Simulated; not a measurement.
**NH₂O (doublet): wB97M-V, B2PLYP over a scan of the distance N1–O2, cc-pVDZ**

Aim: run NH₂O (doublet) with these functionals over a scan of the distance N1–O2, and hold them against the top wave-function level at the same points.

The runs use an electronic-structure code, Gaussian basis; cc-pVDZ, all electrons in the functionals, frozen cores in the correlation of double hybrids and RPA.

To be run: wB97M-V, B2PLYP, at 1.075 Å; 1.205 Å; 1.354 Å; 1.503 Å; 1.670 Å; 1.869 Å; 2.208 Å; 2.482 Å; 2.903 Å; 3.671 Å; 4.693 Å.

32 further runs of the same task are left out: 3 for a known fault of the program, 1 for a mislabelled method, 22 that didn't finish, 6 set aside as unsound or not needed.

## 1. The system

The geometry derives from a PBE0/def2-TZVP stationary point (not a proven minimum). One bond is set to the value named and the two fragments are kept rigid.

4 atoms, charge 0, spin multiplicity 2.

Atoms are counted from 1 here; the program's logs count them from 0.

Bond lengths: N1–O2 1.354 Å, N1–H3 1.026 Å, O2–H4 0.964 Å. Angles: O2–N1–H3 101.2°, N1–O2–H4 104.4°.

No dispersion term is added; wB97M-V holds VV10 nonlocal correlation.

The geometry shown and the zero of energy belong to the point 1.354 Å. The yardstick, UCCSDT(Q), and other wave-function levels (R restricted, U unrestricted, valence and pair active spaces) come from earlier runs.

## 2. wB97M-V, 1.075 Å

Contents of in.yaml:

```yaml
crystal:
  periodic: [false, false, false]
  atoms:
    - {symbol: N, position_ang: [0.000000, -0.140384, 0.554704]}
    - {symbol: O, position_ang: [0.000000, 0.119234, -0.488475]}
    - {symbol: H, position_ang: [0.000000, 0.787851, 0.991692]}
    - {symbol: H, position_ang: [0.000000, -0.729664, -0.946310]}
basis:
  gaussian: {orbitals: cc-pVDZ}
magnetization: {spin_polarized: true, initial_magnetization: 1}
hamiltonian: {xc: {name: wB97M-V}}
output: {orbitals: {seedname: orbitals}}
```

Started as:

```bash
$ dft run in.yaml --threads 1 --pin off --events-out ev --progress --plain --max-ram 2393MiB
```

The program printed (excerpt; [...] marks lines left out):

```text
Functional definition: wB97M-V
  name "wB97M-V"
  cite "Mardirossian & Head-Gordon, J. Chem. Phys. 144, 214110 (2016) doi:10.1063/1.4952647"
  cite "Becke, J. Chem. Phys. 107, 8554 (1997) doi:10.1063/1.475007"
  cite "Vydrov & Van Voorhis, J. Chem. Phys. 133, 244103 (2010) doi:10.1063/1.3521275"
  # Of w^i u^j: cxij and so on, Table III.
[...]
  gx(w, u) = 1 - cx + cx01*u + cx10*w
  gss(w, u) = css00 + css04*u^4 + css10*w + css20*w^2 + css43*w^4*u^3
  gos(w, u) = cos00 + cos10*w + (cos20 + cos21*u)*w^2 + (cos60 + cos61*u)*w^6
[...]
      + integral(e_c_pw_mod_opposite_spin*gos(b97_w_opposite, b97_u_opposite)) + vv10(b, c)
353 factors; integrals over basis functions are off by at most 1.4e-3 eV
95 factors; integrals over basis functions are off by at most 5.3e-6 eV
[...]
mean field -3562.31844197 eV, -130.9127881164 hartree, gradient 7.3e-5 eV, S^2 0.751970; 0 other end points of the search recorded, 0 dependent functions left out
reference -3562.31846331 eV, -130.9127889006 hartree; 9, 8 occupied and 29, 30 virtual orbitals, 353 factors
Total energy: -3562.31846331 eV, -130.9127889006 hartree
```

Run time: 1.6 s. Hardware: 1 thread of Intel Xeon 6975P-C, shared host.

From the report: ⟨S²⟩ of the determinant 0.752 (pure doublet: 0.75).

## 3. wB97M-V, 1.205 Å

Contents of in.yaml:

```yaml
crystal:
  periodic: [false, false, false]
  atoms:
    - {symbol: N, position_ang: [0.000000, -0.157059, 0.621705]}
    - {symbol: O, position_ang: [0.000000, 0.133955, -0.547626]}
    - {symbol: H, position_ang: [0.000000, 0.771176, 1.058693]}
    - {symbol: H, position_ang: [0.000000, -0.714943, -1.005461]}
basis:
  gaussian: {orbitals: cc-pVDZ}
magnetization: {spin_polarized: true, initial_magnetization: 1}
hamiltonian: {xc: {name: wB97M-V}}
output: {forces: true, orbitals: {seedname: orbitals}}
```

Same command.

The program printed:

```text
Functional definition: wB97M-V
  name "wB97M-V"
  cite "Mardirossian & Head-Gordon, J. Chem. Phys. 144, 214110 (2016) doi:10.1063/1.4952647"
  cite "Becke, J. Chem. Phys. 107, 8554 (1997) doi:10.1063/1.475007"
  cite "Vydrov & Van Voorhis, J. Chem. Phys. 133, 244103 (2010) doi:10.1063/1.3521275"
  # Of w^i u^j: cxij and so on, Table III.
  parameter omega = 0.3/bohr
  parameter cx = 0.15
  parameter cx01 = 1.007
  parameter cx10 = 0.259
  parameter css00 = 0.443
  parameter css04 = -1.437
  parameter css10 = -4.535
  parameter css20 = -3.390
  parameter css43 = 4.278
  parameter cos00 = 1.000
  parameter cos10 = 1.358
  parameter cos20 = 2.924
  parameter cos21 = -8.812
  parameter cos60 = -1.390
  parameter cos61 = 9.142
  parameter b = 6.0
  parameter c = 0.01
  gx(w, u) = 1 - cx + cx01*u + cx10*w
  gss(w, u) = css00 + css04*u^4 + css10*w + css20*w^2 + css43*w^4*u^3
  gos(w, u) = cos00 + cos10*w + (cos20 + cos21*u)*w^2 + (cos60 + cos61*u)*w^6
  exchange = spin_sum(e_x_unif_sr(omega)*gx(b97_w, b97_u_x)) + cx*exact_x_sr(omega) + exact_x_lr(omega)
  correlation = spin_sum(e_c_pw_mod_same_spin*gss(b97_w, b97_u_same))
      + integral(e_c_pw_mod_opposite_spin*gos(b97_w_opposite, b97_u_opposite)) + vv10(b, c)
352 factors; integrals over basis functions are off by at most 1.5e-3 eV
95 factors; integrals over basis functions are off by at most 6.5e-6 eV
mean field evaluation 1: about -3563.5124 eV, gradient 1.8e1 eV
mean field evaluation 2: about -3564.3943 eV, gradient 1.1e1 eV
mean field evaluation 4: about -3564.8304 eV, gradient 3.9e-1 eV
mean field evaluation 8: about -3564.9268 eV, gradient 2.8e-2 eV
mean field evaluation 16: about -3564.9268 eV, gradient 8.2e-5 eV
mean field -3564.92678209 eV, -131.0086428477 hartree, gradient 8.2e-5 eV, S^2 0.752310; 0 other end points of the search recorded, 0 dependent functions left out
the calculation of the forces begins
reference -3564.92680301 eV, -131.0086436164 hartree; 9, 8 occupied and 29, 30 virtual orbitals, 352 factors
Total energy: -3564.92680301 eV, -131.0086436164 hartree
Atom 0 at     0.000000    -0.157059     0.621705 Å, force     0.000000    -1.814228    10.025478 eV/Å
Atom 1 at     0.000000     0.133955    -0.547626 Å, force    -0.000000     1.794425   -10.074080 eV/Å
Atom 2 at     0.000000     0.771176     1.058693 Å, force     0.000000     0.134082     0.743600 eV/Å
Atom 3 at     0.000000    -0.714943    -1.005461 Å, force     0.000000    -0.114279    -0.694998 eV/Å
Dipole moment:     0.000000     0.012021    -0.240480 e Å
```

It took 1.9 s on 1 thread of Intel Xeon 6975P-C, shared host.

From the report: ⟨S²⟩ of the determinant 0.752 (pure doublet: 0.75).

## 4. wB97M-V, 1.354 Å

Contents of in.yaml:

```yaml
crystal:
  periodic: [false, false, false]
  atoms:
    - {symbol: N, position_ang: [0.000000, -0.176115, 0.698274]}
    - {symbol: O, position_ang: [0.000000, 0.150778, -0.615224]}
    - {symbol: H, position_ang: [0.000000, 0.752120, 1.135262]}
    - {symbol: H, position_ang: [0.000000, -0.698120, -1.073059]}
basis:
  gaussian: {orbitals: cc-pVDZ}
magnetization: {spin_polarized: true, initial_magnetization: 1}
hamiltonian: {xc: {name: wB97M-V}}
output: {orbitals: {seedname: orbitals}}
```

Launched as before.

The program printed (excerpt; [...] marks lines left out):

```text
Functional definition: wB97M-V
  name "wB97M-V"
  cite "Mardirossian & Head-Gordon, J. Chem. Phys. 144, 214110 (2016) doi:10.1063/1.4952647"
  cite "Becke, J. Chem. Phys. 107, 8554 (1997) doi:10.1063/1.475007"
  cite "Vydrov & Van Voorhis, J. Chem. Phys. 133, 244103 (2010) doi:10.1063/1.3521275"
  # Of w^i u^j: cxij and so on, Table III.
[...]
  gx(w, u) = 1 - cx + cx01*u + cx10*w
[...]
355 factors; integrals over basis functions are off by at most 1.6e-3 eV
95 factors; integrals over basis functions are off by at most 5.5e-6 eV
[...]
mean field -3565.63203519 eV, -131.0345604212 hartree, gradient 3.0e-5 eV, S^2 0.752680; 0 other end points of the search recorded, 0 dependent functions left out
reference -3565.63205605 eV, -131.0345611877 hartree; 9, 8 occupied and 29, 30 virtual orbitals, 355 factors
Total energy: -3565.63205605 eV, -131.0345611877 hartree
```

It took 1.7 s on 1 thread of Intel Xeon 6975P-C, shared host.

From the report: ⟨S²⟩ of the determinant 0.753 (pure doublet: 0.75).

## 5. wB97M-V, 1.503 Å

Contents of in.yaml:

```yaml
crystal:
  periodic: [false, false, false]
  atoms:
    - {symbol: N, position_ang: [0.000000, -0.195283, 0.775292]}
    - {symbol: O, position_ang: [0.000000, 0.167700, -0.683218]}
    - {symbol: H, position_ang: [0.000000, 0.732952, 1.212280]}
    - {symbol: H, position_ang: [0.000000, -0.681198, -1.141053]}
basis:
  gaussian: {orbitals: cc-pVDZ}
magnetization: {spin_polarized: true, initial_magnetization: 1}
hamiltonian: {xc: {name: wB97M-V}}
output: {orbitals: {seedname: orbitals}}
```

Launched as before.

The program printed (excerpt; [...] marks lines left out):

```text
Functional definition: wB97M-V
  name "wB97M-V"
  cite "Mardirossian & Head-Gordon, J. Chem. Phys. 144, 214110 (2016) doi:10.1063/1.4952647"
  cite "Becke, J. Chem. Phys. 107, 8554 (1997) doi:10.1063/1.475007"
  cite "Vydrov & Van Voorhis, J. Chem. Phys. 133, 244103 (2010) doi:10.1063/1.3521275"
  # Of w^i u^j: cxij and so on, Table III.
[...]
  gx(w, u) = 1 - cx + cx01*u + cx10*w
[...]
357 factors; integrals over basis functions are off by at most 1.4e-3 eV
95 factors; integrals over basis functions are off by at most 7.3e-6 eV
[...]
mean field -3565.30113691 eV, -131.0224001337 hartree, gradient 8.3e-5 eV, S^2 0.753578; 0 other end points of the search recorded, 0 dependent functions left out
reference -3565.30115786 eV, -131.0224009036 hartree; 9, 8 occupied and 29, 30 virtual orbitals, 357 factors
Total energy: -3565.30115786 eV, -131.0224009036 hartree
```

It took 1.7 s on 1 thread of Intel Xeon 6975P-C, shared host.

From the report: ⟨S²⟩ of the determinant 0.754 (pure doublet: 0.75).

From 1.354 Å: +7.6 kcal/mol.

## 6. wB97M-V, 1.670 Å

Contents of in.yaml:

```yaml
crystal:
  periodic: [false, false, false]
  atoms:
    - {symbol: N, position_ang: [0.000000, -0.216703, 0.861363]}
    - {symbol: O, position_ang: [0.000000, 0.186611, -0.759204]}
    - {symbol: H, position_ang: [0.000000, 0.711532, 1.298351]}
    - {symbol: H, position_ang: [0.000000, -0.662287, -1.217039]}
basis:
  gaussian: {orbitals: cc-pVDZ}
magnetization: {spin_polarized: true, initial_magnetization: 1}
hamiltonian: {xc: {name: wB97M-V}}
output: {forces: true, orbitals: {seedname: orbitals}}
```

Same command.

The program printed:

```text
Functional definition: wB97M-V
  name "wB97M-V"
  cite "Mardirossian & Head-Gordon, J. Chem. Phys. 144, 214110 (2016) doi:10.1063/1.4952647"
  cite "Becke, J. Chem. Phys. 107, 8554 (1997) doi:10.1063/1.475007"
  cite "Vydrov & Van Voorhis, J. Chem. Phys. 133, 244103 (2010) doi:10.1063/1.3521275"
  # Of w^i u^j: cxij and so on, Table III.
  parameter omega = 0.3/bohr
  parameter cx = 0.15
  parameter cx01 = 1.007
  parameter cx10 = 0.259
  parameter css00 = 0.443
  parameter css04 = -1.437
  parameter css10 = -4.535
  parameter css20 = -3.390
  parameter css43 = 4.278
  parameter cos00 = 1.000
  parameter cos10 = 1.358
  parameter cos20 = 2.924
  parameter cos21 = -8.812
  parameter cos60 = -1.390
  parameter cos61 = 9.142
  parameter b = 6.0
  parameter c = 0.01
  gx(w, u) = 1 - cx + cx01*u + cx10*w
  gss(w, u) = css00 + css04*u^4 + css10*w + css20*w^2 + css43*w^4*u^3
  gos(w, u) = cos00 + cos10*w + (cos20 + cos21*u)*w^2 + (cos60 + cos61*u)*w^6
  exchange = spin_sum(e_x_unif_sr(omega)*gx(b97_w, b97_u_x)) + cx*exact_x_sr(omega) + exact_x_lr(omega)
  correlation = spin_sum(e_c_pw_mod_same_spin*gss(b97_w, b97_u_same))
      + integral(e_c_pw_mod_opposite_spin*gos(b97_w_opposite, b97_u_opposite)) + vv10(b, c)
354 factors; integrals over basis functions are off by at most 1.4e-3 eV
95 factors; integrals over basis functions are off by at most 6.9e-6 eV
mean field evaluation 1: about -3563.1674 eV, gradient 1.8e1 eV
mean field evaluation 2: about -3562.8018 eV, gradient 2.2e1 eV
mean field evaluation 4: about -3564.4079 eV, gradient 7.9e-1 eV
mean field evaluation 8: about -3564.4882 eV, gradient 2.7e-1 eV
mean field evaluation 16: about -3564.4932 eV, gradient 1.3e-3 eV
mean field -3564.49319702 eV, -130.9927088902 hartree, gradient 3.2e-5 eV, S^2 0.759654; 0 other end points of the search recorded, 0 dependent functions left out
the calculation of the forces begins
reference -3564.49321816 eV, -130.9927096672 hartree; 9, 8 occupied and 29, 30 virtual orbitals, 354 factors
Total energy: -3564.49321816 eV, -130.9927096672 hartree
Atom 0 at     0.000000    -0.216703     0.861363 Å, force     0.000000    -0.540268    -4.868960 eV/Å
Atom 1 at     0.000000     0.186611    -0.759204 Å, force     0.000000     0.357547     4.924987 eV/Å
Atom 2 at     0.000000     0.711532     1.298351 Å, force     0.000000     0.876188    -0.557952 eV/Å
Atom 3 at     0.000000    -0.662287    -1.217039 Å, force    -0.000000    -0.693466     0.501925 eV/Å
Dipole moment:    -0.000000    -0.015666     0.044335 e Å
```

Run time: 2.2 s. Hardware: 1 thread of Intel Xeon 6975P-C, shared host.

From the report: ⟨S²⟩ of the determinant 0.760 (pure doublet: 0.75).

From 1.354 Å: +26.3 kcal/mol.

## 7. wB97M-V, 1.869 Å

Contents of in.yaml:

```yaml
crystal:
  periodic: [false, false, false]
  atoms:
    - {symbol: N, position_ang: [0.000000, -0.242228, 0.963926]}
    - {symbol: O, position_ang: [0.000000, 0.209145, -0.849750]}
    - {symbol: H, position_ang: [0.000000, 0.686007, 1.400914]}
    - {symbol: H, position_ang: [0.000000, -0.639753, -1.307585]}
basis:
  gaussian: {orbitals: cc-pVDZ}
magnetization: {spin_polarized: true, initial_magnetization: 1}
hamiltonian: {xc: {name: wB97M-V}}
output: {forces: true, orbitals: {seedname: orbitals}}
```

Same command.

The program printed:

```text
Functional definition: wB97M-V
  name "wB97M-V"
  cite "Mardirossian & Head-Gordon, J. Chem. Phys. 144, 214110 (2016) doi:10.1063/1.4952647"
  cite "Becke, J. Chem. Phys. 107, 8554 (1997) doi:10.1063/1.475007"
  cite "Vydrov & Van Voorhis, J. Chem. Phys. 133, 244103 (2010) doi:10.1063/1.3521275"
  # Of w^i u^j: cxij and so on, Table III.
  parameter omega = 0.3/bohr
  parameter cx = 0.15
  parameter cx01 = 1.007
  parameter cx10 = 0.259
  parameter css00 = 0.443
  parameter css04 = -1.437
  parameter css10 = -4.535
  parameter css20 = -3.390
  parameter css43 = 4.278
  parameter cos00 = 1.000
  parameter cos10 = 1.358
  parameter cos20 = 2.924
  parameter cos21 = -8.812
  parameter cos60 = -1.390
  parameter cos61 = 9.142
  parameter b = 6.0
  parameter c = 0.01
  gx(w, u) = 1 - cx + cx01*u + cx10*w
  gss(w, u) = css00 + css04*u^4 + css10*w + css20*w^2 + css43*w^4*u^3
  gos(w, u) = cos00 + cos10*w + (cos20 + cos21*u)*w^2 + (cos60 + cos61*u)*w^6
  exchange = spin_sum(e_x_unif_sr(omega)*gx(b97_w, b97_u_x)) + cx*exact_x_sr(omega) + exact_x_lr(omega)
  correlation = spin_sum(e_c_pw_mod_same_spin*gss(b97_w, b97_u_same))
      + integral(e_c_pw_mod_opposite_spin*gos(b97_w_opposite, b97_u_opposite)) + vv10(b, c)
354 factors; integrals over basis functions are off by at most 1.4e-3 eV
95 factors; integrals over basis functions are off by at most 7.8e-6 eV
mean field evaluation 1: about -3561.1851 eV, gradient 2.4e1 eV
mean field evaluation 2: about -3556.7279 eV, gradient 4.2e1 eV
mean field evaluation 4: about -3563.2995 eV, gradient 1.2e0 eV
mean field evaluation 8: about -3563.4231 eV, gradient 4.0e-1 eV
mean field evaluation 16: about -3563.4619 eV, gradient 8.7e-3 eV
mean field evaluation 32: about -3563.4619 eV, gradient 8.7e-5 eV
mean field -3563.46189990 eV, -130.9548094200 hartree, gradient 8.7e-5 eV, S^2 0.890201; 2 other end points of the search recorded, 0 dependent functions left out
the calculation of the forces begins
reference -3563.46192135 eV, -130.9548102085 hartree; 9, 8 occupied and 29, 30 virtual orbitals, 354 factors
Total energy: -3563.46192135 eV, -130.9548102085 hartree
Atom 0 at     0.000000    -0.242228     0.963926 Å, force     0.000000    -0.841508    -4.092093 eV/Å
Atom 1 at     0.000000     0.209145    -0.849750 Å, force    -0.000000     0.660890     4.105297 eV/Å
Atom 2 at     0.000000     0.686007     1.400914 Å, force    -0.000000     1.032072    -0.506747 eV/Å
Atom 3 at     0.000000    -0.639753    -1.307585 Å, force     0.000000    -0.851454     0.493543 eV/Å
Dipole moment:     0.000000    -0.024838     0.119529 e Å
```

Wall time 2.5 s (1 thread of Intel Xeon 6975P-C, shared host).

From the report: ⟨S²⟩ of the determinant 0.890 (pure doublet: 0.75).

From 1.354 Å: +50.0 kcal/mol.

## 8. wB97M-V, 2.208 Å

Contents of in.yaml:

```yaml
crystal:
  periodic: [false, false, false]
  atoms:
    - {symbol: N, position_ang: [0.000000, -0.285711, 1.138645]}
    - {symbol: O, position_ang: [0.000000, 0.247533, -1.003997]}
    - {symbol: H, position_ang: [0.000000, 0.642524, 1.575633]}
    - {symbol: H, position_ang: [0.000000, -0.601365, -1.461832]}
basis:
  gaussian: {orbitals: cc-pVDZ}
magnetization: {spin_polarized: true, initial_magnetization: 1}
hamiltonian: {xc: {name: wB97M-V}}
output: {forces: true, orbitals: {seedname: orbitals}}
```

Launched as before.

The program printed:

```text
Functional definition: wB97M-V
  name "wB97M-V"
  cite "Mardirossian & Head-Gordon, J. Chem. Phys. 144, 214110 (2016) doi:10.1063/1.4952647"
  cite "Becke, J. Chem. Phys. 107, 8554 (1997) doi:10.1063/1.475007"
  cite "Vydrov & Van Voorhis, J. Chem. Phys. 133, 244103 (2010) doi:10.1063/1.3521275"
  # Of w^i u^j: cxij and so on, Table III.
  parameter omega = 0.3/bohr
  parameter cx = 0.15
  parameter cx01 = 1.007
  parameter cx10 = 0.259
  parameter css00 = 0.443
  parameter css04 = -1.437
  parameter css10 = -4.535
  parameter css20 = -3.390
  parameter css43 = 4.278
  parameter cos00 = 1.000
  parameter cos10 = 1.358
  parameter cos20 = 2.924
  parameter cos21 = -8.812
  parameter cos60 = -1.390
  parameter cos61 = 9.142
  parameter b = 6.0
  parameter c = 0.01
  gx(w, u) = 1 - cx + cx01*u + cx10*w
  gss(w, u) = css00 + css04*u^4 + css10*w + css20*w^2 + css43*w^4*u^3
  gos(w, u) = cos00 + cos10*w + (cos20 + cos21*u)*w^2 + (cos60 + cos61*u)*w^6
  exchange = spin_sum(e_x_unif_sr(omega)*gx(b97_w, b97_u_x)) + cx*exact_x_sr(omega) + exact_x_lr(omega)
  correlation = spin_sum(e_c_pw_mod_same_spin*gss(b97_w, b97_u_same))
      + integral(e_c_pw_mod_opposite_spin*gos(b97_w_opposite, b97_u_opposite)) + vv10(b, c)
356 factors; integrals over basis functions are off by at most 1.5e-3 eV
95 factors; integrals over basis functions are off by at most 8.9e-6 eV
mean field evaluation 1: about -3556.5707 eV, gradient 3.4e1 eV
mean field evaluation 2: about -3516.2400 eV, gradient 9.4e1 eV
mean field evaluation 4: about -3561.5842 eV, gradient 2.1e0 eV
mean field evaluation 8: about -3561.6574 eV, gradient 1.1e0 eV
mean field evaluation 16: about -3562.6058 eV, gradient 1.5e-3 eV
mean field evaluation 32: about -3562.6058 eV, gradient 3.9e-3 eV
mean field -3562.60576254 eV, -130.9233469524 hartree, gradient 1.6e-5 eV, S^2 1.490333; 2 other end points of the search recorded, 0 dependent functions left out
the calculation of the forces begins
reference -3562.60578457 eV, -130.9233477619 hartree; 9, 8 occupied and 29, 30 virtual orbitals, 356 factors
Total energy: -3562.60578457 eV, -130.9233477619 hartree
Atom 0 at     0.000000    -0.285711     1.138645 Å, force    -0.000000    -1.027604    -1.265130 eV/Å
Atom 1 at     0.000000     0.247533    -1.003997 Å, force    -0.000000     0.906621     1.216675 eV/Å
Atom 2 at     0.000000     0.642524     1.575633 Å, force     0.000000     0.947073    -0.011225 eV/Å
Atom 3 at     0.000000    -0.601365    -1.461832 Å, force    -0.000000    -0.826090     0.059681 eV/Å
Dipole moment:     0.000000    -0.022669     0.070404 e Å
```

Run time: 2.9 s. Hardware: 1 thread of Intel Xeon 6975P-C, shared host.

From the report: ⟨S²⟩ of the determinant 1.490 (pure doublet: 0.75). The determinant is far from a pure spin state, so its energy mixes those of several spin states (harmless only where they are near-degenerate, as at dissociation).

From 1.354 Å: +69.8 kcal/mol.

(Continued in part 2 of 3.)
